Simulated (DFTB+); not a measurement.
DFTB+ input (SCC-DFTB): The folder sk holds the Slater-Koster set scc that CP2K ships.

```
Geometry = xyzFormat {
9

O      0.67531939     0.08570826     1.21578690
C      0.06089834     0.12797473     0.10750752
C     -0.32763936     1.24106744    -0.61255944
C     -0.29036899    -1.24656785    -0.50134071
H     -0.90767409    -1.80678104     0.20937975
H     -0.85220183     1.15134108    -1.55652673
H     -0.11097141     2.23680331    -0.23962904
H      0.63084779    -1.82189023    -0.64414044
H     -0.81989546    -1.17998507    -1.45702293
}
Hamiltonian = DFTB {
  SCC = Yes
  SCCTolerance = 1e-8
  MaxSCCIterations = 300
  Charge = -1
  SlaterKosterFiles = Type2FileNames {
    Prefix = "sk/"
    Separator = ""
    Suffix = ".spl"
    LowerCaseTypeName = Yes
  }
  MaxAngularMomentum {
    C = "p"
    H = "s"
    O = "p"
  }
  Filling = Fermi { Temperature [K] = 0 }
}
ParserOptions { ParserVersion = 14 }
```

Output:

```
|===============================================================================
|
|  DFTB+ development version
|
|  Copyright (C) 2006 - 2025  DFTB+ developers group
|
|===============================================================================
|
|  When publishing results obtained with DFTB+, please cite the following
|  reference:
|
|    Recent Developments in DFTB+, a Software Package for Efficient Atomistic
|    Quantum Mechanical Simulations, J. Phys. Chem. A 129, 5373−5390 (2025).
|    [https://doi.org/10.1021/acs.jpca.5c01146]
|
|  You should also cite additional publications crediting the parametrization
|  data you use. Please consult the documentation of the SK-files for the
|  references.
|
|===============================================================================

Reading input file 'dftb_in.hsd'
Parser version: 14

--------------------------------------------------------------------------------
Reading SK-files:
./sk/oo.spl
./sk/oc.spl
./sk/oh.spl
./sk/cc.spl
./sk/ch.spl
./sk/hh.spl
Done.

Processed input in HSD format written to 'dftb_pin.hsd'

Starting initialization...
--------------------------------------------------------------------------------
WARNING!
-> Dipole printed for a charged system : origin dependent quantity
Mode:                        Static calculation
Self consistent charges:     Yes
SCC-tolerance:                 0.100000E-07
Max. scc iterations:                    300
Shell resolved Hubbard:      No
Spin polarisation:           No
Nr. of up electrons:            12.000000
Nr. of down electrons:          12.000000
Periodic boundaries:         No
Electronic solver:           Relatively robust
Mixer:                       Broyden mixer
Mixing parameter:                  0.200000
Nr. of chrg. vec. in memory:            300
Max. SCC-cycles:                        300
Electronic temperature:              0.100000E-07 H      0.272114E-06 eV
Initial charges:             Set automatically (system chrg:  -0.100E+01)
Included shells:             O:  s, p
                             C:  s, p
                             H:  s
Extra options:
                             Mulliken analysis

--------------------------------------------------------------------------------

***  Geometry step: 0

 iSCC Total electronic   Diff electronic      SCC error
    1   -0.10524727E+02    0.00000000E+00    0.83718861E+00
    2   -0.10542218E+02   -0.10524727E+02    0.56765149E+00
    3   -0.10555032E+02   -0.17491516E-01    0.98316169E-01
    4   -0.10554735E+02   -0.12813203E-01    0.11581960E+00
    5   -0.10555672E+02    0.29636146E-03    0.53749341E-01
    6   -0.10555988E+02   -0.93637340E-03    0.48115797E-02
    7   -0.10555991E+02   -0.31612709E-03    0.90444080E-03
    8   -0.10555991E+02   -0.28951392E-05    0.19397632E-03
    9   -0.10555991E+02   -0.23592163E-07    0.69710743E-04
   10   -0.10555991E+02   -0.49244733E-08    0.76730070E-05
   11   -0.10555991E+02   -0.65118577E-09    0.49125576E-05
   12   -0.10555991E+02   -0.28350655E-11    0.10125039E-06
>> Charges saved for restart in charges.bin
   13   -0.10555991E+02   -0.30215830E-11    0.77440747E-08

Total Energy:                      -10.3323968885 H         -281.1588 eV
Extrapolated to 0K:                -10.3323968885 H         -281.1588 eV
Total Mermin free energy:          -10.3323968885 H         -281.1588 eV
Force related energy:              -10.3323968885 H         -281.1588 eV

 Fermi distribution function

Calculation with static geometry

********************************************************************************
 iSCC Total electronic   Diff electronic      SCC error
   13   -0.10555991E+02   -0.30215830E-11    0.77440747E-08
********************************************************************************

 Total charge:    -1.00000000

 Atomic gross charges (e)
 Atom           Charge
    1      -0.64204132
    2       0.34114909
    3      -0.58545986
    4      -0.22793894
    5       0.02224002
    6       0.01718051
    7       0.03534641
    8       0.02224003
    9       0.01728406

Nr. of electrons (up):     24.00000000
Atom populations (up)
 Atom       Population
    1       6.64204132
    2       3.65885091
    3       4.58545986
    4       4.22793894
    5       0.97775998
    6       0.98281949
    7       0.96465359
    8       0.97775997
    9       0.98271594

l-shell populations (up)
 Atom Sh.   l       Population
    1   1   0       1.77697849
    1   2   1       4.86506283
    2   1   0       1.10161903
    2   2   1       2.55723188
    3   1   0       1.24146361
    3   2   1       3.34399625
    4   1   0       1.26419019
    4   2   1       2.96374876
    5   1   0       0.97775998
    6   1   0       0.98281949
    7   1   0       0.96465359
    8   1   0       0.97775997
    9   1   0       0.98271594

Orbital populations (up)
 Atom Sh.   l   m       Population  Label
    1   1   0   0       1.77697849  s
    1   2   1  -1       1.92255516  p_y
    1   2   1   0       1.41520824  p_z
    1   2   1   1       1.52729943  p_x
    2   1   0   0       1.10161903  s
    2   2   1  -1       0.84186168  p_y
    2   2   1   0       0.83015009  p_z
    2   2   1   1       0.88522012  p_x
    3   1   0   0       1.24146361  s
    3   2   1  -1       0.92297297  p_y
    3   2   1   0       1.04681524  p_z
    3   2   1   1       1.37420804  p_x
    4   1   0   0       1.26419019  s
    4   2   1  -1       1.06320956  p_y
    4   2   1   0       0.95197476  p_z
    4   2   1   1       0.94856443  p_x
    5   1   0   0       0.97775998  s
    6   1   0   0       0.98281949  s
    7   1   0   0       0.96465359  s
    8   1   0   0       0.97775997  s
    9   1   0   0       0.98271594  s

Fermi level:                         0.1877733522 H            5.1096 eV
Band energy:                        -3.6520487066 H          -99.3773 eV
TS:                                  0.0000000000 H            0.0000 eV
Band free energy (E-TS):            -3.6520487066 H          -99.3773 eV
Extrapolated E(0K):                 -3.6520487066 H          -99.3773 eV
Input / Output electrons (q):     24.0000000000     24.0000000000

Energy H0:                         -10.7331091758 H         -292.0628 eV
Energy SCC:                          0.1771185112 H            4.8196 eV
Total Electronic energy:           -10.5559906646 H         -287.2431 eV
Repulsive energy:                    0.2235937762 H            6.0843 eV
Total energy:                      -10.3323968885 H         -281.1588 eV
Extrapolated to 0:                 -10.3323968885 H         -281.1588 eV
Total Mermin free energy:          -10.3323968885 H         -281.1588 eV
Force related energy:              -10.3323968885 H         -281.1588 eV

Non-constrained calculation

SCC converged

Warning: dipole moment is not defined absolutely!
Dipole moment:   -0.36602649   -0.86185996   -0.64452810 au
Dipole moment:   -0.93034661   -2.19062968   -1.63822716 Debye
```

The dipole moment of an ion depends on the origin.
